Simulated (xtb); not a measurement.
xtb input (GFN1-xTB):

```bash
xtb mol.xyz --gfn 1 --sp --chrg -1 --uhf 0
```
mol.xyz:
```
11

O      0.18079969     1.35809733    -0.27389077
C      0.01481803     0.05795521     0.48622585
H      0.27730306     1.99334323     0.43466644
C     -1.30430824    -0.50114073    -0.00064997
C      1.12259101    -0.83120874    -0.03526909
H     -1.34571266    -0.63816707    -1.11781867
H      1.09460006    -0.97005936    -1.15262913
H     -2.14719011     0.14726524     0.26486815
H      2.11509679    -0.43242283     0.20406769
H     -1.49493930    -1.48572808     0.44625857
H      1.05583988    -1.83264425     0.40987234
```

Output:

```
           -------------------------------------------------
          |                Calculation Setup                |
           -------------------------------------------------

           -------------------------------------------------
          |                 G F N 1 - x T B                 |
           -------------------------------------------------

        Reference                      10.1021/acs.jctc.7b00118
      * Hamiltonian:
        H0-scaling (s, p, d)           1.850000    2.250000    2.000000
        zeta-weighting                 0.000000
      * Dispersion:
        s8                             2.400000
        a1                             0.630000
        a2                             5.000000
        s9                             0.000000
      * Repulsion:
        kExp                           1.500000
        rExp                           1.000000
      * Coulomb:
        alpha                          2.000000
        third order                    atomic
        anisotropic                    false
      * Halogen bond correction:
        rad-scale                      1.300000
        damping                        0.440000

          ...................................................
          :                      SETUP                      :
          :.................................................:
          :  # basis functions                  30          :
          :  # atomic orbitals                  30          :
          :  # shells                           22          :
          :  # electrons                        26          :
          :  # halogen bonds                     0          :
          :  max. iterations                   250          :
          :  Hamiltonian                  GFN1-xTB          :
          :  restarted?                      false          :
          :  GBSA solvation                  false          :
          :  PC potential                    false          :
          :  electronic temp.          300.0000000     K    :
          :  accuracy                    1.0000000          :
          :  -> integral cutoff          0.2500000E+02      :
          :  -> integral neglect         0.1000000E-07      :
          :  -> SCF convergence          0.1000000E-05 Eh   :
          :  -> wf. convergence          0.2000000E-04 e    :
          :  Broyden damping             0.4000000          :
          :  net charge                         -1          :
          :  unpaired electrons                  0          :
          ...................................................

 iter      E             dE          RMSdq      gap      omega  full diag
   1    -15.0740868 -0.150741E+02  0.754E+00    4.60       0.0  T
   2    -15.0824268 -0.833999E-02  0.455E+00    4.69       1.0  T
   3    -15.0828479 -0.421088E-03  0.552E-01    4.78       1.0  T
   4    -15.0835960 -0.748106E-03  0.171E-01    4.76       1.0  T
   5    -15.0837142 -0.118154E-03  0.123E-02    4.76       2.4  T
   6    -15.0837145 -0.365570E-06  0.461E-03    4.76       6.5  T
   7    -15.0837146 -0.787572E-07  0.166E-04    4.76     181.8  T
   8    -15.0837146 -0.145825E-09  0.103E-04    4.76     293.6  T

   *** convergence criteria satisfied after 8 iterations ***

         #    Occupation            Energy/Eh            Energy/eV
      -------------------------------------------------------------
         1        2.0000           -0.4959046             -13.4943
       ...           ...                  ...                  ...
         7        2.0000           -0.2925848              -7.9616
         8        2.0000           -0.2860363              -7.7834
         9        2.0000           -0.2744478              -7.4681
        10        2.0000           -0.2509621              -6.8290
        11        2.0000           -0.2505382              -6.8175
        12        2.0000           -0.1924514              -5.2369
        13        2.0000           -0.0804226              -2.1884 (HOMO)
        14                          0.0944711               2.5707 (LUMO)
        15                          0.0961073               2.6152
        16                          0.1256925               3.4203
        17                          0.1407275               3.8294
        18                          0.1510052               4.1091
       ...                                ...                  ...
        30                          0.6645352              18.0829
      -------------------------------------------------------------
                  HL-Gap            0.1748937 Eh            4.7591 eV
             Fermi-level            0.0070243 Eh            0.1911 eV

 SCC (total)                   0 d,  0 h,  0 min,  0.013 sec
 SCC setup                      ...        0 min,  0.000 sec (  1.426%)
 Dispersion                     ...        0 min,  0.000 sec (  0.557%)
 classical contributions        ...        0 min,  0.000 sec (  0.338%)
 integral evaluation            ...        0 min,  0.003 sec ( 24.861%)
 iterations                     ...        0 min,  0.003 sec ( 22.524%)
 molecular gradient             ...        0 min,  0.006 sec ( 48.042%)
 printout                       ...        0 min,  0.000 sec (  2.084%)

         :::::::::::::::::::::::::::::::::::::::::::::::::::::
         ::                     SUMMARY                     ::
         :::::::::::::::::::::::::::::::::::::::::::::::::::::
         :: total energy             -14.948294084754 Eh    ::
         :: gradient norm              0.038066382771 Eh/a0 ::
         :: HOMO-LUMO gap              4.759099447086 eV    ::
         ::.................................................::
         :: SCC energy               -15.083714608823 Eh    ::
         :: -> electrostatic           0.176128583833 Eh    ::
         :: repulsion energy           0.138231872110 Eh    ::
         :: dispersion energy         -0.002811348041 Eh    ::
         :: halogen bond corr.         0.000000000000 Eh    ::
         :: add. restraining           0.000000000000 Eh    ::
         :: total charge              -1.000000000000 e     ::
         :::::::::::::::::::::::::::::::::::::::::::::::::::::

           -------------------------------------------------
          |                Property Printout                |
           -------------------------------------------------

    * Orbital Energies and Occupations

         #    Occupation            Energy/Eh            Energy/eV
      -------------------------------------------------------------
         1        2.0000           -0.4959046             -13.4943
         2        2.0000           -0.4048839             -11.0175
         3        2.0000           -0.3932610             -10.7012
         4        2.0000           -0.3548784              -9.6567
         5        2.0000           -0.3112297              -8.4690
         6        2.0000           -0.3051780              -8.3043
         7        2.0000           -0.2925848              -7.9616
         8        2.0000           -0.2860363              -7.7834
         9        2.0000           -0.2744478              -7.4681
        10        2.0000           -0.2509621              -6.8290
        11        2.0000           -0.2505382              -6.8175
        12        2.0000           -0.1924514              -5.2369
        13        2.0000           -0.0804226              -2.1884 (HOMO)
        14                          0.0944711               2.5707 (LUMO)
        15                          0.0961073               2.6152
        16                          0.1256925               3.4203
        17                          0.1407275               3.8294
        18                          0.1510052               4.1091
Note: The following floating-point exceptions are signalling: IEEE_DENORMAL
normal termination of xtb
        19                          0.1645965               4.4789
        20                          0.1768682               4.8128
        21                          0.2637180               7.1761
        22                          0.3778243              10.2811
        23                          0.3986610              10.8481
        24                          0.4533503              12.3363
       ...                                ...                  ...
        30                          0.6645352              18.0829
      -------------------------------------------------------------
                  HL-Gap            0.1748937 Eh            4.7591 eV
             Fermi-level            0.0070243 Eh            0.1911 eV

  Mulliken/CM5 charges         n(s)   n(p)   n(d)
     1O    -0.63081 -0.83112   1.720  4.910  0.000
     2C    -0.19237 -0.20003   1.210  2.982  0.000
     3H     0.23731  0.41238   0.763  0.000  0.000
     4C    -0.05049 -0.18840   1.006  3.045  0.000
     5C    -0.05049 -0.18840   1.006  3.045  0.000
     6H    -0.04249  0.00757   1.042  0.000  0.000
     7H    -0.04249  0.00757   1.042  0.000  0.000
     8H    -0.05402 -0.00117   1.054  0.000  0.000
     9H    -0.05402 -0.00117   1.054  0.000  0.000
    10H    -0.06007 -0.00861   1.060  0.000  0.000
    11H    -0.06007 -0.00861   1.060  0.000  0.000

Wiberg/Mayer (AO) data.
largest (>0.10) Wiberg bond orders for each atom

 ---------------------------------------------------------------------------
     #   Z sym  total        # sym  WBO       # sym  WBO       # sym  WBO
 ---------------------------------------------------------------------------
     1   8 O    1.856 --     3 H    0.936     2 C    0.842
     2   6 C    3.053 --     4 C    1.006     5 C    1.006     1 O    0.842
     3   1 H    1.007 --     1 O    0.936
     4   6 C    3.969 --     2 C    1.006     8 H    0.985    10 H    0.985
                             6 H    0.967
     5   6 C    3.969 --     2 C    1.006     9 H    0.985    11 H    0.985
                             7 H    0.967
     6   1 H    1.016 --     4 C    0.967
     7   1 H    1.016 --     5 C    0.967
     8   1 H    1.049 --     4 C    0.985
     9   1 H    1.049 --     5 C    0.985
    10   1 H    1.038 --     4 C    0.985
    11   1 H    1.038 --     5 C    0.985
 ---------------------------------------------------------------------------

Topologies differ in total number of bonds
Writing topology from bond orders to xtbtopo.mol

 dipole moment from electron density (au)
     X       Y       Z
  -0.0301  -0.2174  -0.0383  total (Debye):    0.566

           -------------------------------------------------
          | TOTAL ENERGY              -14.948294084754 Eh   |
          | GRADIENT NORM               0.038066382771 Eh/α |
          | HOMO-LUMO GAP               4.759099447086 eV   |
           -------------------------------------------------

------------------------------------------------------------------------
------------------------------------------------------------------------
 total:
 SCF:
```

It need not be the lowest isomer of its formula. Whether it binds its extra electron was not tested at this geometry.
